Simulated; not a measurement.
# BH3 (singlet): one geometry, many settings at scale of all distances = 1.750

Aim: run BH3 (singlet) at one geometry under a spread of methods and options, and see what each costs and gives.

Method: the settings change from run to run; program: unnamed code, Gaussian basis.

14 further runs of the same task are left out: 4 for a known fault of the program, 8 that didn't finish, 2 set aside as unsound or not needed.

### 1 The geometry

The geometry derives from a PBE0/def2-TZVP stationary point (not a proven minimum). All distances are scaled together.

4 atoms, charge 0, spin multiplicity 1.

Atoms are counted from 1 here; the program's logs count them from 0.

No contacts short enough for the rule that draws bonds.

### 2 CISD/cc-pVTZ-DK

in.yaml

```yaml
crystal:
  periodic: [false, false, false]
  atoms:
    - {symbol: B, position_ang: [0.000000, 0.000000, 0.000000]}
    - {symbol: H, position_ang: [2.088409, 0.025472, -0.000451]}
    - {symbol: H, position_ang: [-1.066265, 1.795872, -0.004965]}
    - {symbol: H, position_ang: [-1.022144, -1.821344, 0.005416]}
basis:
  gaussian: {orbitals: cc-pVTZ-DK, fitting: {mean_field: def2-universal-jkfit}}
correlation: {active_space: {ras: {orbitals: [3, 0, 68], electrons: 6, max_holes: 2, max_particles: 2}, fixed_orbitals: true}}
scf: {lower_state_search: full}
```

The run is started by

```sh
dft run in.yaml --threads 1 --pin off --events-out ev --progress --plain --max-ram 2393MiB
```

The log of the run:

```text
Functional definition: HF
  name "HF"
  cite "Fock, Z. Phys. 61, 126 (1930) doi:10.1007/BF01340294"
  parent pbe
  exchange = exact_x
  correlation = 0
129 factors; integrals over basis functions are off by at most 1.4e0 eV
mean field evaluation 1: about -707.5210 eV, gradient 9.8e0 eV
mean field evaluation 2: about -708.2651 eV, gradient 4.4e0 eV
mean field evaluation 4: about -708.4301 eV, gradient 2.3e-1 eV
mean field evaluation 8: about -708.4308 eV, gradient 1.1e-6 eV
mean field -708.43079497 eV, -26.0343515235 hartree, gradient 1.1e-6 eV, S^2 0.000000; 0 other end points of the search recorded, 0 dependent functions left out
reference -708.43079497 eV, -26.0343515235 hartree; 4, 4 occupied and 68, 68 virtual orbitals, 129 factors
state -713.02631006 eV, -26.2032335880 hartree
Total energy: -713.02631006 eV, -26.2032335880 hartree
Relativity: scalar
```

Run time: 1.1 s. Hardware: 1 thread of Arm Neoverse V2, shared host.

From the report: 15,679 determinants.

### 3 BCCD(T)/cc-pVDZ

in.yaml

```yaml
crystal:
  periodic: [false, false, false]
  atoms:
    - {symbol: B, position_ang: [0.000000, 0.000000, 0.000000]}
    - {symbol: H, position_ang: [2.088409, 0.025472, -0.000451]}
    - {symbol: H, position_ang: [-1.066265, 1.795872, -0.004965]}
    - {symbol: H, position_ang: [-1.022144, -1.821344, 0.005416]}
basis:
  gaussian: {orbitals: cc-pVDZ, point_charges: [{charge: 0.50, position_ang: [5.544, -0.225, -0.885]}]}
magnetization: {spin_polarized: false}
hamiltonian: {xc: {name: PBE0}}
correlation: {method: bccd_t, electrons: all}
```

Launched as before.

The log of the run:

```text
Functional definition: PBE0
  name "PBE0"
  cite "Adamo & Barone, J. Chem. Phys. 110, 6158 (1999) doi:10.1063/1.478522"
  cite "Perdew, Burke & Ernzerhof, Phys. Rev. Lett. 77, 3865 (1996) doi:10.1103/PhysRevLett.77.3865"
  parent pbe
  parameter a = 0.25
  parameter kappa = 0.804
  parameter beta = 0.06672455060314922
  exchange = (1 - a)*pbe_x(kappa = kappa, mu = beta*pi^2/3) + a*exact_x
  correlation = pbe_c(beta = beta)
265 factors; integrals over basis functions are off by at most 1.5e-3 eV
mean field evaluation 1: about -713.4104 eV, gradient 8.2e0 eV
mean field evaluation 2: about -713.4099 eV, gradient 8.2e0 eV
mean field evaluation 4: about -713.8545 eV, gradient 7.7e-1 eV
mean field evaluation 8: about -713.8596 eV, gradient 3.0e-3 eV
mean field -713.85961572 eV, -26.2338570063 hartree, gradient 6.5e-6 eV, S^2 0.000000; 0 other end points of the search recorded, 0 dependent functions left out; unrestricted orbitals would lower it
mean field evaluation 16: about -708.3779 eV, gradient 5.4e0 eV
unrestricted determinant -709.49603470 eV, -26.0734983615 hartree, S^2 1.3784
reference -707.92533337 eV, -26.0157761524 hartree; 4, 4 occupied and 25, 25 virtual orbitals, 265 factors
second order -3.56561185 eV of doubles, -0.18620301 eV of singles
cycle   1  -4.30330543 eV  change   -5.6e-1 eV  update   1.2e-1
cycle   2  -4.70549885 eV  change   -4.0e-1 eV  update   5.9e-2
cycle   3  -4.89846893 eV  change   -1.9e-1 eV  update   2.7e-2
cycle   4  -4.89464155 eV  change    3.8e-3 eV  update   4.5e-3
cycle   5  -4.90176115 eV  change   -7.1e-3 eV  update   1.9e-3
cycle   6  -4.90238480 eV  change   -6.2e-4 eV  update   1.0e-3
cycle   7  -4.90170893 eV  change    6.8e-4 eV  update   5.8e-4
cycle   8  -4.90215039 eV  change   -4.4e-4 eV  update   3.3e-4
cycle   9  -4.90239138 eV  change   -2.4e-4 eV  update   1.5e-4
cycle  10  -4.90227973 eV  change    1.1e-4 eV  update   6.7e-5
cycle  11  -4.90231832 eV  change   -3.9e-5 eV  update   4.1e-5
cycle  12  -4.90231501 eV  change    3.3e-6 eV  update   2.3e-5
cycle  13  -4.90232084 eV  change   -5.8e-6 eV  update   7.0e-6
perturbative correction -0.27800179 eV, -0.0102163772 hartree
WARN: the results are in doubt because among natural orbitals full CI differs from the method by -0.089 eV
Total energy: -713.10565599 eV, -26.2061494974 hartree
In doubt: among natural orbitals full CI differs from the method by -0.089 eV
```

It took 0.42 s on 1 thread of Arm Neoverse V2, shared host.

From the report: correlation -5.1803 eV; largest double amplitude 0.20. Mind the lines of doubt at the end of the log.

### 4 NEVPT2(2,6)/cc-pVDZ

in.yaml

```yaml
crystal:
  periodic: [false, false, false]
  atoms:
    - {symbol: B, position_ang: [0.000000, 0.000000, 0.000000]}
    - {symbol: H, position_ang: [2.088409, 0.025472, -0.000451]}
    - {symbol: H, position_ang: [-1.066265, 1.795872, -0.004965]}
    - {symbol: H, position_ang: [-1.022144, -1.821344, 0.005416]}
basis:
  gaussian: {orbitals: cc-pVDZ}
correlation: {method: sc_nevpt2, electrons: all, active_space: {window: {electrons: 2, orbitals: 6}}}
accuracy: high
```

Launched as before.

The log of the run:

```text
Functional definition: HF
  name "HF"
  cite "Fock, Z. Phys. 61, 126 (1930) doi:10.1007/BF01340294"
  parent pbe
  exchange = exact_x
  correlation = 0
567 factors; integrals over basis functions are off by at most 2.7e-9 eV
mean field evaluation 1: about -707.2057 eV, gradient 9.9e0 eV
mean field evaluation 2: about -707.2058 eV, gradient 9.9e0 eV
mean field evaluation 4: about -708.0648 eV, gradient 1.7e0 eV
mean field evaluation 8: about -708.1071 eV, gradient 2.6e-4 eV
mean field evaluation 16: about -706.8680 eV, gradient 1.2e1 eV
mean field -708.10711211 eV, -26.0224563976 hartree, gradient 7.6e-9 eV, S^2 0.000000; 1 other end points of the search recorded, 0 dependent functions left out; unrestricted orbitals would lower it
reference -708.10711211 eV, -26.0224563976 hartree; 4, 4 occupied and 25, 25 virtual orbitals, 567 factors
state -709.44415530 eV, -26.0715918289 hartree
state -709.44415530 eV, -26.0715918289 hartree; corrected -711.37795405 eV, -26.1426576220 hartree
Total energy: -711.37795405 eV, -26.1426576220 hartree
```

Run time: 0.66 s. Hardware: 1 thread of Arm Neoverse V2, shared host.

From the report: 18 determinants; active occupations 1.83, 0.16, 0.00, 0.00, 0.00, 0.00.

### 5 HF/6-31G*

in.yaml, as its differences from that of step 4:

```diff
@@ -8,4 +8,6 @@
 basis:
-  gaussian: {orbitals: cc-pVDZ}
-correlation: {method: sc_nevpt2, electrons: all, active_space: {window: {electrons: 2, orbitals: 6}}}
-accuracy: high
+  gaussian: {orbitals: "6-31G*", point_charges: [{charge: -1.00, position_ang: [4.861, -0.816, 0.061]}]}
+magnetization: {spin_polarized: true, initial_magnetization: 0}
+hamiltonian: {xc: hf}
+scf: {lower_state_search: light}
+output: {forces: true, orbitals: {seedname: orbitals}}
```

Launched as before.

The log of the run:

```text
Functional definition: HF
  name "HF"
  cite "Fock, Z. Phys. 61, 126 (1930) doi:10.1007/BF01340294"
  parent pbe
  exchange = exact_x
  correlation = 0
235 factors; integrals over basis functions are off by at most 3.9e-4 eV
mean field evaluation 1: about -706.5589 eV, gradient 8.7e0 eV
mean field evaluation 2: about -706.5592 eV, gradient 8.7e0 eV
mean field evaluation 4: about -707.9856 eV, gradient 1.3e0 eV
mean field evaluation 8: about -708.0407 eV, gradient 9.6e-5 eV
mean field evaluation 16: about -708.0798 eV, gradient 6.8e-1 eV
mean field evaluation 32: about -709.2595 eV, gradient 9.7e-4 eV
mean field evaluation 64: about -708.5632 eV, gradient 4.1e0 eV
mean field evaluation 96: about -708.1208 eV, gradient 1.8e-1 eV
mean field evaluation 128: about -702.4260 eV, gradient 1.0e1 eV
mean field -709.37621571 eV, -26.0690950948 hartree, gradient 1.8e-5 eV, S^2 1.350750; 8 other end points of the search recorded, 0 dependent functions left out
the calculation of the forces begins
reference -709.37621571 eV, -26.0690950948 hartree; 4, 4 occupied and 17, 17 virtual orbitals, 235 factors
Total energy: -709.37621571 eV, -26.0690950948 hartree
Atom 0 at     0.000000     0.000000     0.000000 Å, force    -0.359488     0.001745    -0.000263 eV/Å
Atom 1 at     2.088409     0.025472    -0.000451 Å, force    -1.150269    -0.076845     0.004313 eV/Å
Atom 2 at    -1.066265     1.795872    -0.004965 Å, force     0.858780    -1.420751     0.004063 eV/Å
Atom 3 at    -1.022144    -1.821344     0.005416 Å, force     0.806856     1.437182    -0.004400 eV/Å
Dipole moment:     0.371579    -0.029719     0.001022 e Å
```

It took 0.15 s on 1 thread of Arm Neoverse V2, shared host.

From the report: ⟨S²⟩ of the determinant 1.351 (pure singlet: 0.00). The determinant is far from a pure spin state, so its energy mixes those of several spin states (harmless only where they are near-degenerate, as at dissociation).

### 6 MRCISD+Q(6,7)/cc-pVDZ

in.yaml

```yaml
crystal:
  periodic: [false, false, false]
  atoms:
    - {symbol: B, position_ang: [0.000000, 0.000000, 0.000000]}
    - {symbol: H, position_ang: [2.088409, 0.025472, -0.000451]}
    - {symbol: H, position_ang: [-1.066265, 1.795872, -0.004965]}
    - {symbol: H, position_ang: [-1.022144, -1.821344, 0.005416]}
basis:
  gaussian: {orbitals: cc-pVDZ}
correlation: {method: fic_mrcisd_q, electrons: valence, active_space: {window: {electrons: 6, orbitals: 7}, states: [{multiplicity: 1, weights: [1, 1, 1]}, {multiplicity: 3, weights: [1]}], root: 2}}
```

Launched as before.

The log of the run:

```text
Functional definition: HF
  name "HF"
  cite "Fock, Z. Phys. 61, 126 (1930) doi:10.1007/BF01340294"
  parent pbe
  exchange = exact_x
  correlation = 0
500 factors; integrals over basis functions are off by at most 1.8e-7 eV
mean field evaluation 1: about -707.2057 eV, gradient 9.9e0 eV
mean field evaluation 2: about -707.2058 eV, gradient 9.9e0 eV
mean field evaluation 4: about -708.0648 eV, gradient 1.7e0 eV
mean field evaluation 8: about -708.1071 eV, gradient 2.6e-4 eV
mean field evaluation 16: about -708.1071 eV, gradient 2.5e-2 eV
mean field -708.10711210 eV, -26.0224563975 hartree, gradient 2.4e-7 eV, S^2 0.000000; 1 other end points of the search recorded, 0 dependent functions left out; unrestricted orbitals would lower it
reference -708.10711210 eV, -26.0224563975 hartree; 4, 4 occupied and 25, 25 virtual orbitals, 500 factors
state -712.02562758 eV, -26.1664591853 hartree
state -709.46096408 eV, -26.0722095399 hartree
state -709.44250689 eV, -26.0715312508 hartree
contracted CI cycle   1: correlation 0.00000000 eV, 0.0000000000 hartree, residual 7.27e0 eV
contracted CI cycle   2: correlation -1.04675931 eV, -0.0384676950 hartree, residual 1.49e0 eV
contracted CI cycle   3: correlation -1.08967344 eV, -0.0400447603 hartree, residual 2.93e-1 eV
contracted CI cycle   4: correlation -1.09123937 eV, -0.0401023073 hartree, residual 5.50e-2 eV
contracted CI cycle   5: correlation -1.09129489 eV, -0.0401043474 hartree, residual 1.16e-2 eV
contracted CI cycle   6: correlation -1.09129739 eV, -0.0401044394 hartree, residual 2.44e-3 eV
contracted CI cycle   7: correlation -1.09129750 eV, -0.0401044432 hartree, residual 5.09e-4 eV
state -712.02562758 eV, -26.1664591853 hartree; corrected -713.14519750 eV, -26.2076026208 hartree
contracted CI cycle   1: correlation 0.00000000 eV, 0.0000000000 hartree, residual 6.70e0 eV
contracted CI cycle   2: correlation -1.02766601 eV, -0.0377660292 hartree, residual 1.41e0 eV
contracted CI cycle   3: correlation -1.06853055 eV, -0.0392677735 hartree, residual 2.89e-1 eV
contracted CI cycle   4: correlation -1.07031644 eV, -0.0393334037 hartree, residual 6.41e-2 eV
contracted CI cycle   5: correlation -1.07040068 eV, -0.0393364993 hartree, residual 1.59e-2 eV
contracted CI cycle   6: correlation -1.07040548 eV, -0.0393366760 hartree, residual 3.43e-3 eV
contracted CI cycle   7: correlation -1.07040570 eV, -0.0393366839 hartree, residual 7.49e-4 eV
state -709.46096408 eV, -26.0722095399 hartree; corrected -710.56251998 eV, -26.1126909727 hartree
contracted CI cycle   1: correlation 0.00000000 eV, 0.0000000000 hartree, residual 6.73e0 eV
contracted CI cycle   2: correlation -1.04158921 eV, -0.0382776973 hartree, residual 1.43e0 eV
contracted CI cycle   3: correlation -1.08397279 eV, -0.0398352654 hartree, residual 2.91e-1 eV
contracted CI cycle   4: correlation -1.08577848 eV, -0.0399016233 hartree, residual 6.30e-2 eV
contracted CI cycle   5: correlation -1.08585953 eV, -0.0399046016 hartree, residual 1.58e-2 eV
contracted CI cycle   6: correlation -1.08586425 eV, -0.0399047750 hartree, residual 3.37e-3 eV
contracted CI cycle   7: correlation -1.08586445 eV, -0.0399047825 hartree, residual 7.41e-4 eV
state -709.44250689 eV, -26.0715312508 hartree; corrected -710.56064839 eV, -26.1126221932 hartree
state -710.19447152 eV, -26.0991654413 hartree
contracted CI cycle   1: correlation 0.00000000 eV, 0.0000000000 hartree, residual 7.22e0 eV
contracted CI cycle   2: correlation -1.16411413 eV, -0.0427804051 hartree, residual 1.51e0 eV
contracted CI cycle   3: correlation -1.20996982 eV, -0.0444655707 hartree, residual 3.08e-1 eV
contracted CI cycle   4: correlation -1.21184800 eV, -0.0445345925 hartree, residual 6.05e-2 eV
contracted CI cycle   5: correlation -1.21191864 eV, -0.0445371887 hartree, residual 1.37e-2 eV
contracted CI cycle   6: correlation -1.21192227 eV, -0.0445373218 hartree, residual 2.90e-3 eV
contracted CI cycle   7: correlation -1.21192243 eV, -0.0445373278 hartree, residual 6.25e-4 eV
state -710.19447152 eV, -26.0991654413 hartree; corrected -711.44713688 eV, -26.1452000441 hartree
Total energy: -710.56064839 eV, -26.1126221932 hartree
```

It took 4.3 s on 1 thread of Arm Neoverse V2, shared host.

From the report: 625 determinants; active occupations (of the averaged states) 1.86, 1.51, 1.33, 0.53, 0.52, 0.13, 0.11.

(Part 1 of 2 ends here.)
